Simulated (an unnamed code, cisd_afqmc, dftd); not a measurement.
Species: SO2, charge 0, singlet. SO2 (sulfur dioxide, SMILES O=S=O).
B3LYP-D3(BJ)/def2-TZVP minimum from the unnamed code:
```xyz
3

S     -0.0171     0.0041     0.3653
O      0.0256     1.2345    -0.3789
O      0.0086    -1.2427    -0.3517
```
Charge 0, spin multiplicity 1.

Property: enthalpy of formation at 298 K (by atomisation, with harmonic B3LYP-D3(BJ) thermal terms and the atoms' measured values of the G2/97 table; no spin-orbit terms), in kcal/mol. Open shells are spin-unrestricted; no spin-orbit coupling. Cores are frozen in correlated methods. Rows without X2C or -DK are non-relativistic. AFQMC is phaseless with a CISD trial state; ± is one standard error, without the phaseless bias. Outlying blocks are dropped, and bars are widened where a walk drifts. Over all cases where full CI ran beside it in this data, AFQMC minus full CI had a median of +0.1 mEh and passed +0.4 mEh in a tenth of the cases. CBS(X,Y): correlation extrapolated as X^-3, Hartree-Fock from the larger set (Q,5: extrapolated as (X+1)exp(-9√X)). A bracket is a step between two methods taken in the basis named. The functionals are non-relativistic, so their misses hold any scalar relativity. Double hybrids freeze cores in their MP2 part. '+ core + X2C': CCSD(T) terms for core correlation (cc-pwCVTZ, 1s frozen past Ne) and scalar relativity (cc-pVTZ-DK). The restricted determinant of O2S (O=S=O, singlet) is unstable towards broken spin symmetry in at least one set run.

Measured: -71.0 kcal/mol, -297.1 kJ/mol (G2/97 table in ASE (Curtiss et al.)); atomic spin-orbit terms, which the calculations lack, would raise the computed values.

| level | program | enthalpy of formation at 298 K (kcal/mol) | error against that value |
|---|---|---|---|
| r2SCAN-D4/def2-TZVPD | unnamed code + dftd4 | -73.4 | -2.4 |
| wB97X-V/def2-TZVPD | unnamed code | -68.1 | 2.9 |
| B2PLYP-D3(BJ)/def2-TZVPD | unnamed code + dftd3 | -67.2 | 3.8 |
| CCSD/cc-pV(5+d)Z | unnamed code | -52.2 | 18.8 |
| CCSDT(Q)/cc-pV(T+d)Z | unnamed code | -54.6 | 16.4 |
| AFQMC/CISD/cc-pV(T+d)Z | cisd_afqmc | -54.2 ± 0.4 | 16.8 |
| CCSD(T)/CBS(cc-pV(Q+d)Z,cc-pV(5+d)Z) + [AFQMC/CISD - CCSD(T)]/cc-pV(T+d)Z + core + X2C | unnamed code + cisd_afqmc | -72.6 ± 0.4 | -1.6 |
| CCSD(T)/CBS(cc-pV(Q+d)Z,cc-pV(5+d)Z) + [CCSDT(Q) - CCSD(T)]/cc-pV(T+d)Z + core + X2C | unnamed code | -72.9 | -1.9 |
